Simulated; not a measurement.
# B₂H₂ (triplet): correlated methods under varied settings at distance B1–H3 = 1.679 Å

What do other methods and options give for B₂H₂ (triplet) at this geometry, and how long do they take?

Method: the settings change from run to run; program: unnamed code, Gaussian basis.

20 further runs of the same task are left out: 2 for a mislabelled method, 12 that didn't finish, 6 set aside as unsound or not needed.

### Step 1. The geometry

The geometry derives from a PBE0/def2-TZVP stationary point (not a proven minimum). One bond is set to the value named and the two fragments are kept rigid.

4 atoms, charge 0, spin multiplicity 3.

Atoms are counted from 1 here; the program's logs count them from 0.

Bond lengths: B1–B2 1.585 Å, B1–H4 1.197 Å. Angles: B2–B1–H4 118.9°.

### Step 2. CCSD/6-31G

File in.yaml:

```yaml
crystal:
  periodic: [false, false, false]
  atoms:
    - {symbol: B, position_ang: [0.000000, -0.017998, 0.665694]}
    - {symbol: B, position_ang: [0.000000, -0.017998, -0.919388]}
    - {symbol: H, position_ang: [0.000000, 1.451961, 1.477026]}
    - {symbol: H, position_ang: [0.000000, -1.065866, 1.244056]}
basis:
  gaussian: {orbitals: 6-31G, fitting: {mean_field: def2-universal-jkfit}}
magnetization: {spin_polarized: true, initial_magnetization: 2}
hamiltonian: {xc: {name: PBE}}
correlation: {method: ccsd, electrons: all}
accuracy: high
scf: {lower_state_search: light}
output: {forces: true}
```

The run is started by

```
dft run in.yaml --threads 1 --pin off --events-out ev --progress --plain --max-ram 2393MiB
```

The program printed (excerpt; [...] marks lines left out):

```text
Functional definition: PBE
  name "PBE"
  cite "Perdew, Burke & Ernzerhof, Phys. Rev. Lett. 77, 3865 (1996) doi:10.1103/PhysRevLett.77.3865"
  parent pbe
[...]
186 factors; integrals over basis functions are off by at most 1.2e-1 eV
[...]
mean field -1376.15756160 eV, -50.5728575956 hartree, gradient 2.4e-8 eV, S^2 2.007267; 1 other end points of the search recorded, 0 dependent functions left out
reference -1368.70196194 eV, -50.2988693618 hartree; 7, 5 occupied and 15, 17 virtual orbitals, 186 factors
second order -2.57985465 eV of doubles, -0.30484369 eV of singles
cycle   1  -3.23035492 eV  change   -3.5e-1 eV  update   6.9e-2
[...]
cycle  28  -3.50431811 eV  change  -3.7e-10 eV  update   1.1e-9
[...]
Total energy: -1372.20628005 eV, -50.4276506771 hartree
Atom 0 at     0.000000    -0.017998     0.665694 Å, force    -0.000000     2.747320     2.048566 eV/Å
Atom 1 at     0.000000    -0.017998    -0.919388 Å, force    -0.000000     0.288081    -0.729059 eV/Å
Atom 2 at     0.000000     1.451961     1.477026 Å, force    -0.000000    -3.059897    -1.710891 eV/Å
Atom 3 at     0.000000    -1.065866     1.244056 Å, force    -0.000000     0.024496     0.391384 eV/Å
Dipole moment:    -0.000000    -0.085603    -0.209386 e Å
```

Run time: 2 s. Hardware: 1 thread of Intel Xeon 6975P-C, shared host.

From the report: ⟨S²⟩ of the determinant 2.007 (pure triplet: 2.00); correlation -3.5043 eV; T1 0.022; largest double amplitude 0.07. The orbitals are Kohn-Sham ones, so correlation energy and T1 don't compare with those on Hartree-Fock orbitals.

### Step 3. CCSDT on ROHF/6-31G

File in.yaml:

```yaml
crystal:
  periodic: [false, false, false]
  atoms:
    - {symbol: B, position_ang: [0.000000, -0.017998, 0.665694]}
    - {symbol: B, position_ang: [0.000000, -0.017998, -0.919388]}
    - {symbol: H, position_ang: [0.000000, 1.451961, 1.477026]}
    - {symbol: H, position_ang: [0.000000, -1.065866, 1.244056]}
basis:
  gaussian: {orbitals: 6-31G}
magnetization: {spin_polarized: false, initial_magnetization: 2}
correlation: {method: ccsdt, electrons: all, diis_vectors: 1}
accuracy: high
```

Same command.

The program printed (excerpt; [...] marks lines left out):

```text
Functional definition: HF
  name "HF"
  cite "Fock, Z. Phys. 61, 126 (1930) doi:10.1007/BF01340294"
  parent pbe
[...]
536 factors; integrals over basis functions are off by at most 3.3e-9 eV
[...]
mean field -1369.16425423 eV, -50.3158582902 hartree, gradient 5.0e-8 eV, S^2 2.000000; 4 other end points of the search recorded, 0 dependent functions left out
[...]
determinant -1369.16425423 eV, -50.3158582902 hartree, with singles and doubles -1372.21805885 eV, -50.4280835400 hartree
determinant -1367.76067169 eV, -50.2642775831 hartree, with singles and doubles -1370.48071100 eV, -50.3642371839 hartree
determinant -1365.70745279 eV, -50.1888231804 hartree, with singles and doubles -1369.24753671 eV, -50.3189188646 hartree
reference -1369.16425423 eV, -50.3158582902 hartree; 7, 5 occupied and 15, 17 virtual orbitals, 536 factors
second order -2.20446449 eV of doubles, -0.00952476 eV of singles
cycle   1  -2.68701024 eV  change   -4.7e-1 eV  update   7.8e-2
[...]
cycle  67  -3.18216314 eV  change  -3.7e-10 eV  update  6.7e-10
Total energy: -1372.34641737 eV, -50.4328006286 hartree
```

Wall time 6 s (1 thread of Intel Xeon 6975P-C, shared host).

From the report: correlation -3.1822 eV; T1 0.032; largest double amplitude 0.07.

### Step 4. HF/6-31G

Changes to in.yaml since step 3:

```diff
@@ -8,5 +8,5 @@
 basis:
-  gaussian: {orbitals: 6-31G}
+  gaussian: {orbitals: 6-31G, point_charges: [{charge: -1.00, position_ang: [4.436, -0.710, 0.427]}]}
 magnetization: {spin_polarized: false, initial_magnetization: 2}
-correlation: {method: ccsdt, electrons: all, diis_vectors: 1}
-accuracy: high
+hamiltonian: {xc: hf}
+output: {orbitals: {seedname: orbitals}}
```

The command is unchanged.

The program printed:

```text
Functional definition: HF
  name "HF"
  cite "Fock, Z. Phys. 61, 126 (1930) doi:10.1007/BF01340294"
  parent pbe
  exchange = exact_x
  correlation = 0
316 factors; integrals over basis functions are off by at most 2.6e-4 eV
mean field evaluation 1: about -1367.4799 eV, gradient 1.1e1 eV
mean field evaluation 2: about -1367.4813 eV, gradient 1.1e1 eV
mean field evaluation 4: about -1369.0566 eV, gradient 2.1e0 eV
mean field evaluation 8: about -1369.2232 eV, gradient 2.4e-1 eV
mean field evaluation 16: about -1368.7696 eV, gradient 1.9e0 eV
mean field evaluation 32: about -1367.6910 eV, gradient 5.0e0 eV
mean field -1369.22384928 eV, -50.3180483676 hartree, gradient 1.4e-5 eV, S^2 2.000000; 0 other end points of the search recorded, 0 dependent functions left out
reference -1369.22384928 eV, -50.3180483676 hartree; 7, 5 occupied and 15, 17 virtual orbitals, 316 factors
Total energy: -1369.22384928 eV, -50.3180483676 hartree
```

Run time: 0.24 s. Hardware: 1 thread of Intel Xeon 6975P-C, shared host.

### Step 5. CCSDT(Q)/B/6-31G

File in.yaml:

```yaml
crystal:
  periodic: [false, false, false]
  atoms:
    - {symbol: B, position_ang: [0.000000, -0.017998, 0.665694]}
    - {symbol: B, position_ang: [0.000000, -0.017998, -0.919388]}
    - {symbol: H, position_ang: [0.000000, 1.451961, 1.477026]}
    - {symbol: H, position_ang: [0.000000, -1.065866, 1.244056]}
basis:
  gaussian: {orbitals: 6-31G}
magnetization: {spin_polarized: true, initial_magnetization: 2}
hamiltonian: {xc: {name: PBE0}}
correlation: {method: ccsdt_q_b, electrons: outside_noble_gas, diis_vectors: 12}
accuracy: high
output: {forces: true}
```

Same command.

The program printed (excerpt; [...] marks lines left out):

```text
Functional definition: PBE0
  name "PBE0"
  cite "Adamo & Barone, J. Chem. Phys. 110, 6158 (1999) doi:10.1063/1.478522"
  cite "Perdew, Burke & Ernzerhof, Phys. Rev. Lett. 77, 3865 (1996) doi:10.1103/PhysRevLett.77.3865"
  parent pbe
[...]
536 factors; integrals over basis functions are off by at most 3.3e-9 eV
[...]
mean field -1376.44763210 eV, -50.5835174899 hartree, gradient 3.8e-8 eV, S^2 2.006865; 0 other end points of the search recorded, 0 dependent functions left out
2 core orbitals not correlated: weight in the atoms' cores, before any rotation towards them, 1.000 or more for the frozen orbitals, at most 0.000 for the correlated occupied ones
reference -1368.91323090 eV, -50.3066333527 hartree; 5, 3 occupied and 15, 17 virtual orbitals, 536 factors
second order -2.41056522 eV of doubles, -0.14308018 eV of singles
cycle   1  -2.93898386 eV  change   -3.9e-1 eV  update   7.3e-2
[...]
cycle  30  -3.34443769 eV  change   8.9e-11 eV  update  8.7e-10
perturbative correction -0.00434817 eV, -0.0001597924 hartree
[...]
Total energy: -1372.26201675 eV, -50.4296989631 hartree
Atom 0 at     0.000000    -0.017998     0.665694 Å, force    -0.000000     2.679072     2.035022 eV/Å
Atom 1 at     0.000000    -0.017998    -0.919388 Å, force     0.000000     0.297145    -0.802953 eV/Å
Atom 2 at     0.000000     1.451961     1.477026 Å, force     0.000000    -2.957981    -1.657182 eV/Å
Atom 3 at     0.000000    -1.065866     1.244056 Å, force     0.000000    -0.018236     0.425112 eV/Å
Dipole moment:     0.000000    -0.081394    -0.194514 e Å
```

Run time: 15 s. Hardware: 1 thread of Intel Xeon 6975P-C, shared host; peak memory 0.25 GiB.

From the report: ⟨S²⟩ of the determinant 2.007 (pure triplet: 2.00); correlation -3.3488 eV; T1 0.012; largest double amplitude 0.07. The orbitals are Kohn-Sham ones, so correlation energy and T1 don't compare with those on Hartree-Fock orbitals.

### Step 6. CCSDT(Q)/B on ROHF/6-31G

File in.yaml:

```yaml
crystal:
  periodic: [false, false, false]
  atoms:
    - {symbol: B, position_ang: [0.000000, -0.017998, 0.665694]}
    - {symbol: B, position_ang: [0.000000, -0.017998, -0.919388]}
    - {symbol: H, position_ang: [0.000000, 1.451961, 1.477026]}
    - {symbol: H, position_ang: [0.000000, -1.065866, 1.244056]}
basis:
  gaussian: {orbitals: 6-31G, fitting: {mean_field: def2-universal-jkfit}}
magnetization: {spin_polarized: false, initial_magnetization: 2}
correlation: {method: ccsdt_q_b, electrons: all}
scf: {omitted_lower_state_checks: [cluster_reference]}
output: {forces: true}
```

Launched as before.

The program printed (excerpt; [...] marks lines left out):

```text
Functional definition: HF
  name "HF"
  cite "Fock, Z. Phys. 61, 126 (1930) doi:10.1007/BF01340294"
  parent pbe
[...]
186 factors; integrals over basis functions are off by at most 1.2e-1 eV
[...]
mean field -1369.16448490 eV, -50.3158667670 hartree, gradient 1.6e-6 eV, S^2 2.000000; 2 other end points of the search recorded, 0 dependent functions left out
reference -1369.16448490 eV, -50.3158667670 hartree; 7, 5 occupied and 15, 17 virtual orbitals, 186 factors
second order -2.20291225 eV of doubles, -0.00952322 eV of singles
cycle   1  -2.68679508 eV  change   -4.7e-1 eV  update   7.8e-2
[...]
cycle  20  -3.18248023 eV  change   -1.0e-6 eV  update   6.2e-7
perturbative correction -0.00342784 eV, -0.0001259706 hartree
[...]
Total energy: -1372.35039297 eV, -50.4329467290 hartree
Atom 0 at     0.000000    -0.017998     0.665694 Å, force    -0.000000     2.675216     2.020606 eV/Å
Atom 1 at     0.000000    -0.017998    -0.919388 Å, force     0.000000     0.297391    -0.786016 eV/Å
Atom 2 at     0.000000     1.451961     1.477026 Å, force    -0.000000    -2.958234    -1.657580 eV/Å
Atom 3 at     0.000000    -1.065866     1.244056 Å, force    -0.000000    -0.014373     0.422990 eV/Å
Dipole moment:    -0.000000    -0.081416    -0.194242 e Å
Checks for a lower state left out: cluster_reference
```

Wall time 32 s (1 thread of Intel Xeon 6975P-C, shared host); peak memory 0.46 GiB.

From the report: correlation -3.1859 eV; T1 0.032; largest double amplitude 0.07.

### Step 7. All runs side by side

Where basis and cores are those of an earlier FCI/6-31G run (-1372.2883 eV), and the state is the same kind, the miss against it is given.

```
                              level         correlated  functions  energy (eV)  from FCI (meV)    time
       CCSD/6-31G (on PBE orbitals)                all         22   -1372.2063                     2 s
                CCSDT on ROHF/6-31G                all         22   -1372.3464                     6 s
   HF/6-31G (beside a point charge)                            22   -1369.2238                  0.24 s
CCSDT(Q)/B/6-31G (on PBE0 orbitals)  outside noble gas         22   -1372.2620            26.3    15 s
           CCSDT(Q)/B on ROHF/6-31G                all         22   -1372.3504                    32 s
```

### Step 8. Results

| quantity | value |
| --- | --- |
| runs | 5 |
| quickest | HF/6-31G (beside a point charge), 0.24 s |
| slowest | CCSDT(Q)/B on ROHF/6-31G, 32 s |

In words: Total energies in different bases, with other cores or another treatment of relativity can't be set against each other. CCSDT(Q)/B on ROHF/6-31G took 133 times as long as HF/6-31G (beside a point charge); the jobs differ in more than the method. Cores frozen from Kohn-Sham orbitals shift the total energy.
